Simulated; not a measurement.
# BSiHO (triplet): PBE, r2SCAN, B97M-V, PBE0, B3LYP over vertical spin and charge gaps and displaced geometries, cc-pVDZ, part 2 of 3

Gaussian basis; cc-pVDZ, all electrons in the functionals. Earlier steps stand in the parts before.

## (17) B97M-V, displaced geometry v1

in.yaml reads:

```yaml
crystal:
  periodic: [false, false, false]
  atoms:
    - {symbol: B, position_ang: [0.002349, -0.291461, 0.878884]}
    - {symbol: O, position_ang: [0.001486, -0.189619, -0.428162]}
    - {symbol: Si, position_ang: [0.049471, -0.073520, -2.131105]}
    - {symbol: H, position_ang: [-0.053305, 0.554600, 1.680383]}
basis:
  gaussian: {orbitals: cc-pVDZ}
magnetization: {spin_polarized: true, initial_magnetization: 2}
hamiltonian: {xc: {name: B97M-V}}
```

Command:

```bash
> dft run in.yaml --threads 1 --pin off --events-out ev --progress --plain --max-ram 2393MiB
```

The log of the run, shortened:

```text
Functional definition: B97M-V
  name "B97M-V"
  cite "Mardirossian & Head-Gordon, J. Chem. Phys. 142, 074111 (2015) doi:10.1063/1.4907719"
  cite "Becke, J. Chem. Phys. 107, 8554 (1997) doi:10.1063/1.475007"
  cite "Vydrov & Van Voorhis, J. Chem. Phys. 133, 244103 (2010) doi:10.1063/1.3521275"
  # Of w^i u^j: cxij and so on, Table III.
[...]
  gx(w, u) = cx00 + cx01*u + cx02*u^2 + (cx10 + cx11*u)*w
[...]
  gos(w, u) = cos00 + cos01*u + cos03*u^3 + cos10*w + cos32*w^3*u^2
[...]
      + integral(e_c_pw_mod_opposite_spin*gos(b97_w_opposite, b97_u_opposite)) + vv10(b, c)
585 factors; their error is unknown
[...]
mean field -10612.64633016 eV, -390.0075591234 hartree, gradient 4.9e-5 eV, S^2 2.021668; 2 other end points of the search recorded, 0 dependent functions left out
reference -10612.64637551 eV, -390.0075607899 hartree; 15, 13 occupied and 36, 38 virtual orbitals, 585 factors
Total energy: -10612.64637551 eV, -390.0075607899 hartree
```

It took 12 s on 1 thread of Arm Neoverse N1, shared host.

From the report: ⟨S²⟩ of the determinant 2.022 (pure triplet: 2.00).

From charge 0, triplet: -2.0 kJ/mol.

## (18) PBE0, charge 0, triplet

in.yaml reads:

```yaml
crystal:
  periodic: [false, false, false]
  atoms:
    - {symbol: B, position_ang: [0.000012, -0.289616, 0.856663]}
    - {symbol: O, position_ang: [-0.000018, -0.171632, -0.439229]}
    - {symbol: Si, position_ang: [0.000003, -0.114843, -2.099559]}
    - {symbol: H, position_ang: [0.000004, 0.576091, 1.682126]}
basis:
  gaussian: {orbitals: cc-pVDZ}
magnetization: {spin_polarized: true, initial_magnetization: 2}
hamiltonian: {xc: {name: PBE0}}
output: {orbitals: {seedname: orbitals}}
```

Launched as before.

The log of the run, shortened:

```text
Functional definition: PBE0
  name "PBE0"
  cite "Adamo & Barone, J. Chem. Phys. 110, 6158 (1999) doi:10.1063/1.478522"
  cite "Perdew, Burke & Ernzerhof, Phys. Rev. Lett. 77, 3865 (1996) doi:10.1103/PhysRevLett.77.3865"
  parent pbe
[...]
487 factors; integrals over basis functions are off by at most 9.0e-4 eV
[...]
mean field -10608.49079452 eV, -389.8548460054 hartree, gradient 1.1e-5 eV, S^2 2.018267; 2 other end points of the search recorded, 0 dependent functions left out
reference -10608.49081769 eV, -389.8548468566 hartree; 15, 13 occupied and 36, 38 virtual orbitals, 487 factors
Total energy: -10608.49081769 eV, -389.8548468566 hartree
```

It took 3.9 s on 1 thread of Arm Neoverse N1, shared host.

From the report: ⟨S²⟩ of the determinant 2.018 (pure triplet: 2.00).

## (19) PBE0, charge 0, singlet

Changes to in.yaml since step 18:

```diff
@@ -9,4 +9,4 @@
   gaussian: {orbitals: cc-pVDZ}
-magnetization: {spin_polarized: true, initial_magnetization: 2}
+magnetization: {spin_polarized: true, initial_magnetization: 0}
 hamiltonian: {xc: {name: PBE0}}
-output: {orbitals: {seedname: orbitals}}
+output: {forces: true, orbitals: {seedname: orbitals}}
```

Same command.

The log of the run:

```text
Functional definition: PBE0
  name "PBE0"
  cite "Adamo & Barone, J. Chem. Phys. 110, 6158 (1999) doi:10.1063/1.478522"
  cite "Perdew, Burke & Ernzerhof, Phys. Rev. Lett. 77, 3865 (1996) doi:10.1103/PhysRevLett.77.3865"
  parent pbe
  parameter a = 0.25
  parameter kappa = 0.804
  parameter beta = 0.06672455060314922
  exchange = (1 - a)*pbe_x(kappa = kappa, mu = beta*pi^2/3) + a*exact_x
  correlation = pbe_c(beta = beta)
487 factors; integrals over basis functions are off by at most 9.0e-4 eV
mean field evaluation 1: about -10598.7726 eV, gradient 3.6e1 eV
mean field evaluation 2: about -10539.3528 eV, gradient 1.0e2 eV
mean field evaluation 4: about -10604.1877 eV, gradient 2.0e1 eV
mean field evaluation 8: about -10607.7096 eV, gradient 6.5e-1 eV
mean field evaluation 16: about -10607.7122 eV, gradient 5.7e-5 eV
mean field evaluation 32: about -10608.2957 eV, gradient 7.5e-1 eV
mean field evaluation 64: about -10608.1367 eV, gradient 4.7e-1 eV
mean field evaluation 96: about -10608.3538 eV, gradient 6.5e-1 eV
mean field -10608.36364420 eV, -389.8501733174 hartree, gradient 4.0e-7 eV, S^2 1.010319; 7 other end points of the search recorded, 0 dependent functions left out
the calculation of the forces begins
reference -10608.36366644 eV, -389.8501741344 hartree; 14, 14 occupied and 37, 37 virtual orbitals, 487 factors
Total energy: -10608.36366644 eV, -389.8501741344 hartree
Atom 0 at     0.000012    -0.289616     0.856663 Å, force    -0.000003    -0.317462     0.418651 eV/Å
Atom 1 at    -0.000018    -0.171632    -0.439229 Å, force     0.000010     0.038129     0.822833 eV/Å
Atom 2 at     0.000003    -0.114843    -2.099559 Å, force    -0.000001     0.049816    -1.404562 eV/Å
Atom 3 at     0.000004     0.576091     1.682126 Å, force    -0.000005     0.229517     0.163078 eV/Å
Dipole moment:     0.000001     0.081354    -0.022310 e Å
```

Run time: 17 s. Hardware: 1 thread of Arm Neoverse N1, shared host.

From the report: ⟨S²⟩ of the determinant 1.010 (pure singlet: 0.00). The determinant is far from a pure spin state, so its energy mixes those of several spin states (harmless only where they are near-degenerate, as at dissociation).

From charge 0, triplet: +12.3 kJ/mol.

## (20) PBE0, charge 0, quintet

Changes to in.yaml since step 19:

```diff
@@ -9,4 +9,4 @@
   gaussian: {orbitals: cc-pVDZ}
-magnetization: {spin_polarized: true, initial_magnetization: 0}
+magnetization: {spin_polarized: true, initial_magnetization: 4}
 hamiltonian: {xc: {name: PBE0}}
-output: {forces: true, orbitals: {seedname: orbitals}}
+output: {orbitals: {seedname: orbitals}}
```

Launched as before.

The log of the run, shortened:

```text
Functional definition: PBE0
  name "PBE0"
  cite "Adamo & Barone, J. Chem. Phys. 110, 6158 (1999) doi:10.1063/1.478522"
  cite "Perdew, Burke & Ernzerhof, Phys. Rev. Lett. 77, 3865 (1996) doi:10.1103/PhysRevLett.77.3865"
  parent pbe
[...]
487 factors; integrals over basis functions are off by at most 9.0e-4 eV
[...]
mean field -10604.57153242 eV, -389.7108157797 hartree, gradient 6.5e-5 eV, S^2 6.003363; 0 other end points of the search recorded, 0 dependent functions left out
reference -10604.57155603 eV, -389.7108166472 hartree; 16, 12 occupied and 35, 39 virtual orbitals, 487 factors
Total energy: -10604.57155603 eV, -389.7108166472 hartree
```

Run time: 3 s. Hardware: 1 thread of Arm Neoverse N1, shared host.

From the report: ⟨S²⟩ of the determinant 6.003 (pure quintet: 6.00).

From charge 0, triplet: +378.2 kJ/mol.

## (21) PBE0, charge 1, doublet

Changes to in.yaml since step 20:

```diff
@@ -9,3 +9,4 @@
   gaussian: {orbitals: cc-pVDZ}
-magnetization: {spin_polarized: true, initial_magnetization: 4}
+total_charge: 1
+magnetization: {spin_polarized: true, initial_magnetization: 1}
 hamiltonian: {xc: {name: PBE0}}
```

Launched as before.

The log of the run, shortened:

```text
Functional definition: PBE0
  name "PBE0"
  cite "Adamo & Barone, J. Chem. Phys. 110, 6158 (1999) doi:10.1063/1.478522"
  cite "Perdew, Burke & Ernzerhof, Phys. Rev. Lett. 77, 3865 (1996) doi:10.1103/PhysRevLett.77.3865"
  parent pbe
[...]
487 factors; integrals over basis functions are off by at most 9.0e-4 eV
[...]
mean field -10601.49192682 eV, -389.5976423613 hartree, gradient 1.1e-5 eV, S^2 0.767321; 2 other end points of the search recorded, 0 dependent functions left out
reference -10601.49195103 eV, -389.5976432509 hartree; 14, 13 occupied and 37, 38 virtual orbitals, 487 factors
Total energy: -10601.49195103 eV, -389.5976432509 hartree
```

It took 3.5 s on 1 thread of Arm Neoverse N1, shared host.

From the report: ⟨S²⟩ of the determinant 0.767 (pure doublet: 0.75).

From charge 0, triplet: +675.3 kJ/mol.

Orbitals, density, ELF and potential are computed afterwards from the orbital file.

Frontier orbitals at PBE0/cc-pVDZ (alpha spin), with the share of their density that lies nearest to each atom:

```
orbital  energy (eV)                    lies on
   HOMO       -11.41  Si3 43 %; B1 42 %; O2 8 %
   LUMO        -9.01  Si3 79 %; B1 11 %; O2 8 %
```

ELF in a plane through or near 4 of the atoms.

Values, 10 rows by 14 columns:
```
0.00 0.00 0.00 0.00 0.00 0.02 0.01 0.00 0.00 0.00 0.00 0.00 0.00 0.00
0.00 0.00 0.00 0.00 0.17 0.60 0.47 0.02 0.00 0.01 0.07 0.05 0.00 0.00
0.00 0.00 0.00 0.05 0.68 0.93 0.75 0.10 0.02 0.10 0.68 0.66 0.15 0.00
0.00 0.00 0.00 0.15 0.72 0.85 0.60 0.55 0.57 0.43 0.89 0.98 0.76 0.05
0.00 0.00 0.02 0.62 0.95 0.36 0.39 0.74 0.82 0.21 0.21 0.93 0.93 0.16
0.00 0.00 0.05 0.98 1.00 0.84 0.28 0.76 0.80 0.40 0.52 0.72 0.94 0.18
0.00 0.00 0.05 0.99 1.00 0.97 0.26 0.64 0.61 0.26 0.23 0.94 0.89 0.09
0.00 0.00 0.00 0.54 0.98 0.66 0.03 0.12 0.21 0.82 0.97 0.97 0.64 0.03
0.00 0.00 0.00 0.00 0.03 0.02 0.00 0.00 0.07 0.72 0.82 0.58 0.08 0.00
0.00 0.00 0.00 0.00 0.00 0.00 0.00 0.00 0.01 0.10 0.11 0.05 0.00 0.00
```
The map spans 9.4 Å across and 6.0 Å up, centred on the molecule. Atoms in the plane (x, y in Å): B1 (-0.8, 0.4), O2 (0.5, 0.1), Si3 (2.1, -0.2), H4 (-1.7, -0.4).

On the surface of density 0.002 e/bohr³ the electrostatic potential runs from 4.79 to 7.71 V.

The spin density lies nearest to B1 44 %; Si3 40 %; O2 12 % (both signs).

## (22) PBE0, charge 1, quartet

Changes to in.yaml since step 21:

```diff
@@ -10,3 +10,3 @@
 total_charge: 1
-magnetization: {spin_polarized: true, initial_magnetization: 1}
+magnetization: {spin_polarized: true, initial_magnetization: 3}
 hamiltonian: {xc: {name: PBE0}}
```

Same command.

The log of the run, shortened:

```text
Functional definition: PBE0
  name "PBE0"
  cite "Adamo & Barone, J. Chem. Phys. 110, 6158 (1999) doi:10.1063/1.478522"
  cite "Perdew, Burke & Ernzerhof, Phys. Rev. Lett. 77, 3865 (1996) doi:10.1103/PhysRevLett.77.3865"
  parent pbe
[...]
487 factors; integrals over basis functions are off by at most 9.0e-4 eV
[...]
mean field -10597.77800905 eV, -389.4611584008 hartree, gradient 5.4e-5 eV, S^2 3.768660; 2 other end points of the search recorded, 0 dependent functions left out
reference -10597.77803551 eV, -389.4611593731 hartree; 15, 12 occupied and 36, 39 virtual orbitals, 487 factors
Total energy: -10597.77803551 eV, -389.4611593731 hartree
```

It took 3.2 s on 1 thread of Arm Neoverse N1, shared host.

From the report: ⟨S²⟩ of the determinant 3.769 (pure quartet: 3.75).

From charge 0, triplet: +1033.6 kJ/mol.

Orbitals, density, ELF and potential are computed afterwards from the orbital file.

Frontier orbitals at PBE0/cc-pVDZ (alpha spin), with the share of their density that lies nearest to each atom:

```
orbital  energy (eV)                     lies on
 HOMO-1       -11.92   Si3 62 %; B1 27 %; O2 6 %
   HOMO       -11.83    Si3 85 %; O2 8 %; B1 7 %
   LUMO        -9.04  B1 42 %; Si3 27 %; O2 18 %
```

ELF in a plane through or near 4 of the atoms.

Ten even steps from '0' (0.00) to '9' (1.00):
```
0000000000000000000000000000
0000000000000000000000000000
0000000001222000000000000000
0000000024553100000011100000
0000000246765210000133210000
0000001467876443211356631000
0000002578744666543567742000
0000014888301777763347752000
0000037999373775871113642000
0000069999441844771661331000
0000089999832776774752121000
0000089999963688851670110000
0000089999952466541111310000
0000049999831233335445410000
0000015999610011126776410000
0000000123100000014664300000
0000000000000000013442100000
0000000000000000001111000000
0000000000000000000000000000
0000000000000000000000000000
```
The map spans 9.4 Å across and 6.0 Å up, centred on the molecule. Atoms in the plane (x, y in Å): B1 (-0.8, 0.4), O2 (0.5, 0.1), Si3 (2.1, -0.2), H4 (-1.7, -0.4).

On the surface of density 0.002 e/bohr³ the electrostatic potential runs from 5.20 to 7.72 V.

The spin density lies nearest to Si3 78 %; B1 14 %; O2 7 %.

## (23) PBE0, displaced geometry v1

in.yaml reads:

```yaml
crystal:
  periodic: [false, false, false]
  atoms:
    - {symbol: B, position_ang: [0.002349, -0.291461, 0.878884]}
    - {symbol: O, position_ang: [0.001486, -0.189619, -0.428162]}
    - {symbol: Si, position_ang: [0.049471, -0.073520, -2.131105]}
    - {symbol: H, position_ang: [-0.053305, 0.554600, 1.680383]}
basis:
  gaussian: {orbitals: cc-pVDZ}
magnetization: {spin_polarized: true, initial_magnetization: 2}
hamiltonian: {xc: {name: PBE0}}
output: {orbitals: {seedname: orbitals}}
```

Launched as before.

The log of the run, shortened:

```text
Functional definition: PBE0
  name "PBE0"
  cite "Adamo & Barone, J. Chem. Phys. 110, 6158 (1999) doi:10.1063/1.478522"
  cite "Perdew, Burke & Ernzerhof, Phys. Rev. Lett. 77, 3865 (1996) doi:10.1103/PhysRevLett.77.3865"
  parent pbe
[...]
487 factors; integrals over basis functions are off by at most 8.7e-4 eV
[...]
mean field -10608.50807174 eV, -389.8554809313 hartree, gradient 1.9e-5 eV, S^2 2.019881; 2 other end points of the search recorded, 0 dependent functions left out
reference -10608.50809479 eV, -389.8554817784 hartree; 15, 13 occupied and 36, 38 virtual orbitals, 487 factors
Total energy: -10608.50809479 eV, -389.8554817784 hartree
```

Run time: 4.3 s. Hardware: 1 thread of Arm Neoverse N1, shared host.

From the report: ⟨S²⟩ of the determinant 2.020 (pure triplet: 2.00).

From charge 0, triplet: -1.7 kJ/mol.

## (24) PBE0, displaced geometry v2

in.yaml reads:

```yaml
crystal:
  periodic: [false, false, false]
  atoms:
    - {symbol: B, position_ang: [0.064580, -0.265867, 0.847504]}
    - {symbol: O, position_ang: [-0.100324, -0.139509, -0.436794]}
    - {symbol: Si, position_ang: [-0.023683, -0.115144, -2.105304]}
    - {symbol: H, position_ang: [0.059427, 0.520520, 1.694595]}
basis:
  gaussian: {orbitals: cc-pVDZ}
magnetization: {spin_polarized: true, initial_magnetization: 2}
hamiltonian: {xc: {name: PBE0}}
output: {forces: true, orbitals: {seedname: orbitals}}
```

The command is unchanged.

The log of the run:

```text
Functional definition: PBE0
  name "PBE0"
  cite "Adamo & Barone, J. Chem. Phys. 110, 6158 (1999) doi:10.1063/1.478522"
  cite "Perdew, Burke & Ernzerhof, Phys. Rev. Lett. 77, 3865 (1996) doi:10.1103/PhysRevLett.77.3865"
  parent pbe
  parameter a = 0.25
  parameter kappa = 0.804
  parameter beta = 0.06672455060314922
  exchange = (1 - a)*pbe_x(kappa = kappa, mu = beta*pi^2/3) + a*exact_x
  correlation = pbe_c(beta = beta)
487 factors; integrals over basis functions are off by at most 8.9e-4 eV
mean field evaluation 1: about -10603.6621 eV, gradient 3.1e1 eV
mean field evaluation 2: about -10581.8139 eV, gradient 7.5e1 eV
mean field evaluation 4: about -10608.3364 eV, gradient 1.8e0 eV
mean field evaluation 8: about -10608.4561 eV, gradient 1.3e-1 eV
mean field evaluation 16: about -10608.4562 eV, gradient 1.5e-3 eV
mean field evaluation 32: about -10608.4496 eV, gradient 8.3e-1 eV
mean field -10608.45620842 eV, -389.8535749897 hartree, gradient 3.2e-5 eV, S^2 2.018854; 2 other end points of the search recorded, 0 dependent functions left out
the calculation of the forces begins
reference -10608.45623179 eV, -389.8535758482 hartree; 15, 13 occupied and 36, 38 virtual orbitals, 487 factors
Total energy: -10608.45623179 eV, -389.8535758482 hartree
Atom 0 at     0.064580    -0.265867     0.847504 Å, force    -0.108238    -0.871254    -0.716668 eV/Å
Atom 1 at    -0.100324    -0.139509    -0.436794 Å, force     0.186957    -0.068608     1.055825 eV/Å
Atom 2 at    -0.023683    -0.115144    -2.105304 Å, force    -0.063399     0.053459    -1.281211 eV/Å
Atom 3 at     0.059427     0.520520     1.694595 Å, force    -0.015320     0.886403     0.942055 eV/Å
Dipole moment:     0.015030     0.066580     0.071521 e Å
```

It took 5.5 s on 1 thread of Arm Neoverse N1, shared host.

From the report: ⟨S²⟩ of the determinant 2.019 (pure triplet: 2.00).

From charge 0, triplet: +3.3 kJ/mol.

## (25) B3LYP, charge 0, triplet

in.yaml reads:

```yaml
crystal:
  periodic: [false, false, false]
  atoms:
    - {symbol: B, position_ang: [0.000012, -0.289616, 0.856663]}
    - {symbol: O, position_ang: [-0.000018, -0.171632, -0.439229]}
    - {symbol: Si, position_ang: [0.000003, -0.114843, -2.099559]}
    - {symbol: H, position_ang: [0.000004, 0.576091, 1.682126]}
basis:
  gaussian: {orbitals: cc-pVDZ}
magnetization: {spin_polarized: true, initial_magnetization: 2}
hamiltonian: {xc: {name: B3LYP}}
```

Launched as before.

The log of the run, shortened:

```text
Functional definition: B3LYP
  name "B3LYP"
  cite "Stephens, Devlin, Chabalowski & Frisch, J. Phys. Chem. 98, 11623 (1994) doi:10.1021/j100096a001"
  cite "Becke, Phys. Rev. A 38, 3098 (1988) doi:10.1103/PhysRevA.38.3098"
  cite "Lee, Yang & Parr, Phys. Rev. B 37, 785 (1988) doi:10.1103/PhysRevB.37.785"
  cite "Vosko, Wilk & Nusair, Can. J. Phys. 58, 1200 (1980) doi:10.1139/p80-159"
[...]
487 factors; integrals over basis functions are off by at most 9.0e-4 eV
[...]
mean field -10615.69551709 eV, -390.1196146762 hartree, gradient 2.7e-5 eV, S^2 2.012226; 2 other end points of the search recorded, 0 dependent functions left out
reference -10615.69571694 eV, -390.1196220204 hartree; 15, 13 occupied and 36, 38 virtual orbitals, 487 factors
Total energy: -10615.69571694 eV, -390.1196220204 hartree
```

Wall time 3.6 s (1 thread of Arm Neoverse N1, shared host).

From the report: ⟨S²⟩ of the determinant 2.012 (pure triplet: 2.00).

## (26) B3LYP, charge 0, singlet

Changes to in.yaml since step 25:

```diff
@@ -9,3 +9,3 @@
   gaussian: {orbitals: cc-pVDZ}
-magnetization: {spin_polarized: true, initial_magnetization: 2}
+magnetization: {spin_polarized: true, initial_magnetization: 0}
 hamiltonian: {xc: {name: B3LYP}}
```

The command is unchanged.

The log of the run, shortened:

```text
Functional definition: B3LYP
  name "B3LYP"
  cite "Stephens, Devlin, Chabalowski & Frisch, J. Phys. Chem. 98, 11623 (1994) doi:10.1021/j100096a001"
  cite "Becke, Phys. Rev. A 38, 3098 (1988) doi:10.1103/PhysRevA.38.3098"
  cite "Lee, Yang & Parr, Phys. Rev. B 37, 785 (1988) doi:10.1103/PhysRevB.37.785"
  cite "Vosko, Wilk & Nusair, Can. J. Phys. 58, 1200 (1980) doi:10.1139/p80-159"
[...]
487 factors; integrals over basis functions are off by at most 9.0e-4 eV
[...]
mean field -10615.59078066 eV, -390.1157656835 hartree, gradient 8.0e-6 eV, S^2 1.007735; 8 other end points of the search recorded, 0 dependent functions left out
reference -10615.59097961 eV, -390.1157729945 hartree; 14, 14 occupied and 37, 37 virtual orbitals, 487 factors
Total energy: -10615.59097961 eV, -390.1157729945 hartree
```

It took 14 s on 1 thread of Arm Neoverse N1, shared host.

From the report: ⟨S²⟩ of the determinant 1.008 (pure singlet: 0.00). The determinant is far from a pure spin state, so its energy mixes those of several spin states (harmless only where they are near-degenerate, as at dissociation).

From charge 0, triplet: +10.1 kJ/mol.

## (27) B3LYP, charge 0, quintet

Changes to in.yaml since step 26:

```diff
@@ -9,3 +9,3 @@
   gaussian: {orbitals: cc-pVDZ}
-magnetization: {spin_polarized: true, initial_magnetization: 0}
+magnetization: {spin_polarized: true, initial_magnetization: 4}
 hamiltonian: {xc: {name: B3LYP}}
```

Launched as before.

The log of the run, shortened:

```text
Functional definition: B3LYP
  name "B3LYP"
  cite "Stephens, Devlin, Chabalowski & Frisch, J. Phys. Chem. 98, 11623 (1994) doi:10.1021/j100096a001"
  cite "Becke, Phys. Rev. A 38, 3098 (1988) doi:10.1103/PhysRevA.38.3098"
  cite "Lee, Yang & Parr, Phys. Rev. B 37, 785 (1988) doi:10.1103/PhysRevB.37.785"
  cite "Vosko, Wilk & Nusair, Can. J. Phys. 58, 1200 (1980) doi:10.1139/p80-159"
[...]
487 factors; integrals over basis functions are off by at most 9.0e-4 eV
[...]
mean field -10611.42778604 eV, -389.9627784530 hartree, gradient 8.6e-6 eV, S^2 6.003033; 0 other end points of the search recorded, 0 dependent functions left out
reference -10611.42798194 eV, -389.9627856521 hartree; 16, 12 occupied and 35, 39 virtual orbitals, 487 factors
Total energy: -10611.42798194 eV, -389.9627856521 hartree
```

It took 2.9 s on 1 thread of Arm Neoverse N1, shared host.

From the report: ⟨S²⟩ of the determinant 6.003 (pure quintet: 6.00).

From charge 0, triplet: +411.8 kJ/mol.

## (28) B3LYP, charge 1, doublet

Changes to in.yaml since step 27:

```diff
@@ -9,3 +9,4 @@
   gaussian: {orbitals: cc-pVDZ}
-magnetization: {spin_polarized: true, initial_magnetization: 4}
+total_charge: 1
+magnetization: {spin_polarized: true, initial_magnetization: 1}
 hamiltonian: {xc: {name: B3LYP}}
```

Same command.

The log of the run, shortened:

```text
Functional definition: B3LYP
  name "B3LYP"
  cite "Stephens, Devlin, Chabalowski & Frisch, J. Phys. Chem. 98, 11623 (1994) doi:10.1021/j100096a001"
  cite "Becke, Phys. Rev. A 38, 3098 (1988) doi:10.1103/PhysRevA.38.3098"
  cite "Lee, Yang & Parr, Phys. Rev. B 37, 785 (1988) doi:10.1103/PhysRevB.37.785"
  cite "Vosko, Wilk & Nusair, Can. J. Phys. 58, 1200 (1980) doi:10.1139/p80-159"
[...]
487 factors; integrals over basis functions are off by at most 9.0e-4 eV
[...]
mean field -10608.79315277 eV, -389.8659574661 hartree, gradient 2.7e-5 eV, S^2 0.761889; 2 other end points of the search recorded, 0 dependent functions left out
reference -10608.79335690 eV, -389.8659649675 hartree; 14, 13 occupied and 37, 38 virtual orbitals, 487 factors
Total energy: -10608.79335690 eV, -389.8659649675 hartree
```

Run time: 3.1 s. Hardware: 1 thread of Arm Neoverse N1, shared host.

From the report: ⟨S²⟩ of the determinant 0.762 (pure doublet: 0.75).

From charge 0, triplet: +666.0 kJ/mol.

## (29) B3LYP, charge 1, quartet

Changes to in.yaml since step 28:

```diff
@@ -10,3 +10,3 @@
 total_charge: 1
-magnetization: {spin_polarized: true, initial_magnetization: 1}
+magnetization: {spin_polarized: true, initial_magnetization: 3}
 hamiltonian: {xc: {name: B3LYP}}
```

Same command.

The log of the run, shortened:

```text
Functional definition: B3LYP
  name "B3LYP"
  cite "Stephens, Devlin, Chabalowski & Frisch, J. Phys. Chem. 98, 11623 (1994) doi:10.1021/j100096a001"
  cite "Becke, Phys. Rev. A 38, 3098 (1988) doi:10.1103/PhysRevA.38.3098"
  cite "Lee, Yang & Parr, Phys. Rev. B 37, 785 (1988) doi:10.1103/PhysRevB.37.785"
  cite "Vosko, Wilk & Nusair, Can. J. Phys. 58, 1200 (1980) doi:10.1139/p80-159"
[...]
487 factors; integrals over basis functions are off by at most 9.0e-4 eV
[...]
mean field -10604.74143357 eV, -389.7170595318 hartree, gradient 2.5e-5 eV, S^2 3.763025; 2 other end points of the search recorded, 0 dependent functions left out
reference -10604.74164549 eV, -389.7170673196 hartree; 15, 12 occupied and 36, 39 virtual orbitals, 487 factors
Total energy: -10604.74164549 eV, -389.7170673196 hartree
```

Wall time 3.2 s (1 thread of Arm Neoverse N1, shared host).

From the report: ⟨S²⟩ of the determinant 3.763 (pure quartet: 3.75).

From charge 0, triplet: +1056.9 kJ/mol.

[end of part 2 of 3]
